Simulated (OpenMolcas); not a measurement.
# A workflow on C3H4F2 (SMILES C/C(F)=C\F), part 3 of 3

OpenMolcas 26.06.

### 6 An energy scan at MC-PDFT[tPBE](2,2)/ANO-RCC-VDZP (DKH2, RICD fitting) (run 5)

Contents of step5.inp:

```
>>> COPY $CurrDir/step2.RasOrb $Project.RasOrb
>>> ForEach K in (1, 2, 3, 4, 5, 6, 7, 8, 9)

&GATEWAY
  Coord = $CurrDir/point$K.xyz
  Basis = ANO-RCC-VDZP
  Group = NoSym
  RICD

&SEWARD

&RASSCF
  FileOrb = $Project.RasOrb
  Spin = 1
  Nactel = 2 0 0
  Inactive = 19
  Ras2 = 2
  OrbListing = Nothing

&MCPDFT
  KSDFT = T:PBE
>>> EndDo
```

Run with:

```console
$ export MOLCAS_MEM=1860
$ pymolcas step5.inp > step5.log
```

What it wrote:

```text
--- Start Module: gateway ---

                                              &GATEWAY

                       available to each process: 1.9 GB of memory, 1 thread

++    Symmetry information:
      ---------------------

                    Character Table for C1

                             E
                    a        1  x, y, xy, Rz, z, xz, Ry, yz, Rx, I
--

++    Basis set information:
      ----------------------

      Basis set label: C.ANO-RCC...3S2P1D.

      Electronic valence basis set:
      ------------------
      Associated Effective Charge   6.000000 au
      Associated Actual Charge      6.000000 au
      Nuclear Model: Point charge

      Shell  nPrim  nBasis  Cartesian Spherical Contaminant
         s      14       3        X
         p       9       2        X
         d       4       1                 X

      Basis set label: F.ANO-RCC...3S2P1D.

      Electronic valence basis set:
      ------------------
      Associated Effective Charge   9.000000 au
      Associated Actual Charge      9.000000 au
      Nuclear Model: Point charge

      Shell  nPrim  nBasis  Cartesian Spherical Contaminant
         s      14       3        X
         p       9       2        X
         d       4       1                 X

      Basis set label: C.ANO-RCC...3S2P1D.

      Electronic valence basis set:
      ------------------
      Associated Effective Charge   6.000000 au
      Associated Actual Charge      6.000000 au
      Nuclear Model: Point charge

      Shell  nPrim  nBasis  Cartesian Spherical Contaminant
         s      14       3        X
         p       9       2        X
         d       4       1                 X

      Basis set label: F.ANO-RCC...3S2P1D.

      Electronic valence basis set:
      ------------------
      Associated Effective Charge   9.000000 au
      Associated Actual Charge      9.000000 au
      Nuclear Model: Point charge

      Shell  nPrim  nBasis  Cartesian Spherical Contaminant
         s      14       3        X
         p       9       2        X
         d       4       1                 X

      Basis set label: H.ANO-RCC...2S1P.

      Electronic valence basis set:
      ------------------
      Associated Effective Charge   1.000000 au
      Associated Actual Charge      1.000000 au
      Nuclear Model: Point charge

      Shell  nPrim  nBasis  Cartesian Spherical Contaminant
         s       8       2        X
         p       4       1        X
--

++    Molecular structure info:
      -------------------------

                    ************************************************
                    **** Cartesian Coordinates / bohr, angstrom ****
                    ************************************************

     Center  Label                x              y              z                     x              y              z
        1      C1               0.095624      -1.689992      -1.344495              0.050602      -0.894305      -0.711476
        2      C2               1.129682       0.387573       0.201301              0.597802       0.205095       0.106524
        3      F3               3.408877       0.579390       0.126990              1.803900       0.306600       0.067200
[... 5 lines of this table left out ...]
        9      H9               0.776870       3.513369       2.716527              0.411102       1.859195       1.437524

                    ***************************************
                    *    InterNuclear Distances / bohr    *
                    ***************************************

               1 C1            2 C2            3 F3            4 C4            5 F5            6 H6
    1 C1       0.000000
    2 C2       2.788375        0.000000
    3 F3       4.277032        2.288459        0.000000
    4 C4       4.762976        2.499785        4.087235        0.000000
[... 4 lines of this table left out ...]
    9 H9       6.635583        4.027584        4.716079        2.043926        3.858017        7.094635

               7 H7            8 H8            9 H9
    7 H7       0.000000
    8 H8       3.339117        0.000000
    9 H9       7.812896        7.813630        0.000000

                    *******************************************
                    *    InterNuclear Distances / angstrom    *
                    *******************************************

               1 C1            2 C2            3 F3            4 C4            5 F5            6 H6
    1 C1       0.000000
    2 C2       1.475545        0.000000
    3 F3       2.263308        1.211000        0.000000
    4 C4       2.520458        1.322829        2.162871        0.000000
[... 4 lines of this table left out ...]
    9 H9       3.511399        2.131306        2.495641        1.081599        2.041575        3.754319

               7 H7            8 H8            9 H9
    7 H7       0.000000
    8 H8       1.766985        0.000000
    9 H9       4.134406        4.134795        0.000000

[... 171 lines left out ...]
      Convergence after 11 iterations
[... 12 lines left out ...]
      conf/sym  11     Coeff  Weight
[... 14 lines left out ...]
      RASSCF energy for state  1                   -315.11056431
[... 42 lines left out ...]
      Dipole Moment (debye):
[... 111 lines left out ...]
      Wave function energy weight                0.00
[... 296 lines left out ...]
      Nuclear repulsion energy =  172.96773532
[... 89 lines left out ...]
      printout of CI-coefficients larger than  0.05 for root  1
[... 9 lines left out ...]
      *                                                    Final results                                                     *
[... 19 lines left out ...]
::    RASSCF root number  1 Total energy:   -315.13119313
[... 85 lines left out ...]
      Spin density orbitals for root   1 are written to the SPDORB.1 file
[... 117 lines left out ...]
      Total MCPDFT energy for state   1                                  -316.34226788
[... 313 lines left out ...]
      Convergence after 12 iterations
[... 12 lines left out ...]
      conf/sym  11     Coeff  Weight
[... 14 lines left out ...]
      RASSCF energy for state  1                   -315.12339056
[... 42 lines left out ...]
      Dipole Moment (debye):
[... 111 lines left out ...]
      Wave function energy weight                0.00
[... 294 lines left out ...]
      Nuclear repulsion energy =  164.47514012
[... 89 lines left out ...]
      printout of CI-coefficients larger than  0.05 for root  1
[... 9 lines left out ...]
      *                                                    Final results                                                     *
[... 19 lines left out ...]
::    RASSCF root number  1 Total energy:   -315.09258262
[... 85 lines left out ...]
      Spin density orbitals for root   1 are written to the SPDORB.1 file
[... 117 lines left out ...]
      Total MCPDFT energy for state   1                                  -316.30204787
[... 311 lines left out ...]
      Convergence after 18 iterations
[... 12 lines left out ...]
      conf/sym  11     Coeff  Weight
[... 14 lines left out ...]
      RASSCF energy for state  1                   -315.04774315
[... 42 lines left out ...]
      Dipole Moment (debye):
[... 112 lines left out ...]
      Wave function energy weight                0.00
[... 294 lines left out ...]
      Nuclear repulsion energy =  153.89422505
[... 89 lines left out ...]
      printout of CI-coefficients larger than  0.05 for root  1
[... 9 lines left out ...]
      *                                                    Final results                                                     *
[... 19 lines left out ...]
::    RASSCF root number  1 Total energy:   -315.00697639
[... 86 lines left out ...]
      Spin density orbitals for root   1 are written to the SPDORB.1 file
[... 117 lines left out ...]
      Total MCPDFT energy for state   1                                  -316.19619588
[... 311 lines left out ...]
      Convergence after 13 iterations
[... 12 lines left out ...]
      conf/sym  11     Coeff  Weight
[... 14 lines left out ...]
      RASSCF energy for state  1                   -314.98448061
[... 42 lines left out ...]
      Dipole Moment (debye):
[... 112 lines left out ...]
      Wave function energy weight                0.00
[... 294 lines left out ...]
      Nuclear repulsion energy =  143.61615619
[... 89 lines left out ...]
      printout of CI-coefficients larger than  0.05 for root  1
[... 9 lines left out ...]
      *                                                    Final results                                                     *
[... 19 lines left out ...]
::    RASSCF root number  1 Total energy:   -314.97646138
[... 86 lines left out ...]
      Spin density orbitals for root   1 are written to the SPDORB.1 file
[... 117 lines left out ...]
      Total MCPDFT energy for state   1                                  -316.13553990
[... 311 lines left out ...]
      Convergence after  9 iterations
[... 12 lines left out ...]
      conf/sym  11     Coeff  Weight
[... 14 lines left out ...]
      RASSCF energy for state  1                   -314.97473166
[... 42 lines left out ...]
      Dipole Moment (debye):
[... 26 lines left out ...]
      Total       -0.2793  -0.0264  -0.0008   0.1578  -0.3149   0.1223   0.1112   0.1112   0.1189
--

      Natural Bond Order analysis for root number:  1

++    Natural Bond Order analysis
      ---------------------------
      Based on LoProp computed density
      -------------------------------------------------------------------------------------
      Atom A       Atom B       Bond Order
        C2           C4             0.782
      -------------------------------------------------------------------------------------
      NBO located      1.564 electrons involved in    1 bonds.
      NBO located      0.997 non-bonded electrons on atom C1
      NBO located      0.999 non-bonded electrons on atom C2
      NBO located      1.008 non-bonded electrons on atom F3
      NBO located      1.000 non-bonded electrons on atom F3
      NBO located      1.000 non-bonded electrons on atom F3
      NBO located      1.002 non-bonded electrons on atom F3
      NBO located      0.999 non-bonded electrons on atom C4
      NBO located      1.000 non-bonded electrons on atom F5
      NBO located      0.960 non-bonded electrons on atom F5
      NBO located      0.979 non-bonded electrons on atom F5
      The remaining   11.097 electrons are to be considered as diffuse
--

--

      Average orbitals are written to the RASORB file
      Natural orbitals for root   1 are written to the RASORB.1 file
      Spin density orbitals for root   1 are written to the SPDORB.1 file

--- Stop Module: rasscf /rc=_RC_ALL_IS_WELL_ ---
--- Module rasscf spent 5 seconds ---

--- Start Module: mcpdft ---

                                              &MCPDFT

                       available to each process: 1.9 GB of memory, 1 thread

 ###############################################################################
 ###    WARNING: Deprecation warning: KSDF should be replaced                ###
 ###    with FUNC keyword                                                    ###
 ###############################################################################

++    Wave function specifications:
      -----------------------------

      Number of closed shell electrons          38
      Number of electrons in active shells       2
      Max number of holes in RAS1 space          0
      Max nr of electrons in RAS3 space          0
      Number of inactive orbitals               19
      Number of active orbitals                  2
      Number of secondary orbitals              69
      Spin quantum number                      0.0
      State symmetry                             1
      Number of CSFs                             3
      Number of RASSCF root(s) available         1
--

++    Orbital specifications:
      -----------------------

      Symmetry species                           1
                                                 a
      Frozen orbitals                            0
      Inactive orbitals                         19
      Active orbitals                            2
      RAS1 orbitals                              0
      RAS2 orbitals                              2
      RAS3 orbitals                              0
      Secondary orbitals                        69
      Deleted orbitals                           0
      Number of basis functions                 90
--

++    MCPDFT specifications:
      ----------------------

      Cholesky decomposition                     On
      Type of calculation                        MC-PDFT
      On-Top Functional                          T:PBE
      Exchange scaling factor                    1.00
      Correlation scaling factor                 1.00
      Wave function energy weight                0.00
--

      Numerical integration parameters
      --------------------------------
      Radial quadrature type:                         MHL
      Size of radial grid:                            75
      Lebedev angular grid:                           29
      Angular grid pruned with the crowding factor:  3.00E+00
                                 and fading factor:  6.00E+00
      Screening threshold for integral computation:   1.00E-11
      Radial quadrature accuracy:                     1.00E-25
      Maximum batch size:                             128
      AO values are stored on disk

++    DFT functional specifications:
      ------------------------------
      Using Libxc version: 6.2.2
      Please cite the following reference:
      S. Lehtola, C. Steigemann, M. J.T. Oliveira, and M. A.L. Marques.,  SoftwareX 7, 1–5 (2018) doi:10.1016/j.softx.2017.11.002

      * Perdew, Burke & Ernzerhof
        - J. P. Perdew, K. Burke, and M. Ernzerhof.,  Phys. Rev. Lett. 77, 3865 (1996) doi:10.1103/PhysRevLett.77.3865
        - J. P. Perdew, K. Burke, and M. Ernzerhof.,  Phys. Rev. Lett. 78, 1396 (1997) doi:10.1103/PhysRevLett.78.1396
      * Perdew, Burke & Ernzerhof
        - J. P. Perdew, K. Burke, and M. Ernzerhof.,  Phys. Rev. Lett. 77, 3865 (1996) doi:10.1103/PhysRevLett.77.3865
        - J. P. Perdew, K. Burke, and M. Ernzerhof.,  Phys. Rev. Lett. 78, 1396 (1997) doi:10.1103/PhysRevLett.78.1396
--
   File JOBOLD not found -- use JOBIPH.
      The MO-coefficients are taken from the file:
      JOBIPH
 Reference MC-SCF energies taken from JOBIPH

++    MC-PDFT RESULTS, STATE 0001
      ---------------------------

      MCSCF reference energy                                             -314.97473166

      Integrated total density:                                                 40.000
      Integrated alpha density before functional transformation:                20.000
      Integrated  beta density before functional transformation:                20.000
      Integrated alpha density  after functional transformation:                20.995
      Integrated  beta density  after functional transformation:                19.006
      Integrated alpha tau     before functional transformation:                 0.000
      Integrated  beta tau     before functional transformation:                 0.000
      Integrated alpha tau      after functional transformation:                 0.000
      Integrated  beta tau      after functional transformation:                 0.000
      NOTE:
      Densities after transformation are intermediate quantities
      and should not be interpreted as real spin densities

      Exchange energy scaling factor                                          1.000000
      Correlation energy scaling factor                                       1.000000

      Integrated alpha exchange energy                                      -19.140307
      Integrated beta  exchange energy                                      -17.828399
      Integrated  correlation   energy                                       -1.301609

      Nuclear Repulsion energy                                            137.88676278
      CASSCF contribution energy                                         -277.86142893
      On-top energy                                                       -38.27031515

      Total MCPDFT energy for state   1                                  -316.13174408
--

::    MCPDFT root number  1 Total energy:   -316.13174408

--- Stop Module: mcpdft /rc=_RC_ALL_IS_WELL_ ---
--- Module mcpdft spent 3 seconds ---

>>> END FOREACH

.##################.
.# Happy landing! #.
.##################.

    Timing: Wall=136.87 User=125.63 System=9.96
```

Wall time 2.3 min (1 thread of AMD EPYC 7R43 (Zen 3), shared host); peak memory 0.083 GiB.

The scan, from its lowest point:

```
F3–C2 (Å)  energy (kJ/mol)
    1.211             54.6
    1.346              0.0
    1.480             21.2
    1.682            105.6
    1.951            236.0
    2.288            383.5
    2.691            495.6
    3.230            542.8
    4.037            552.7
```

### 7 Summary of results

The summary covers parts 1 to 3.

| quantity | value |
| --- | --- |
| run 1, HF/ANO-RCC-MB: total energy | -314.77634 Eh |
| run 1, HF/ANO-RCC-MB: dipole moment | 0.74 D |
| run 1, HF/ANO-RCC-MB: HOMO energy | -11.71 eV |
| run 1, HF/ANO-RCC-MB: LUMO energy | 3.96 eV |
| run 1, HF/ANO-RCC-MB: HOMO–LUMO gap | 15.68 eV |
| run 2, CASSCF(2,2)/ANO-RCC-VDZP: total energy | -315.13119 Eh |
| run 2, CASSCF(2,2)/ANO-RCC-VDZP: dipole moment (CASSCF density) | 0.77 D |
| run 3, CASPT2(2,2)/ANO-RCC-VDZP: lowest energy of the scan | -315.89476 Eh |
| run 4, SC-NEVPT2(2,2)/ANO-RCC-VDZP: lowest energy of the scan | -315.89263 Eh |
| run 5, MC-PDFT[tPBE](2,2)/ANO-RCC-VDZP: lowest energy of the scan | -316.34227 Eh |

Mulliken charges (run 2, CASSCF(2,2)/ANO-RCC-VDZP) run from -0.33 on F5 to +0.33 on C4; they depend strongly on the basis.
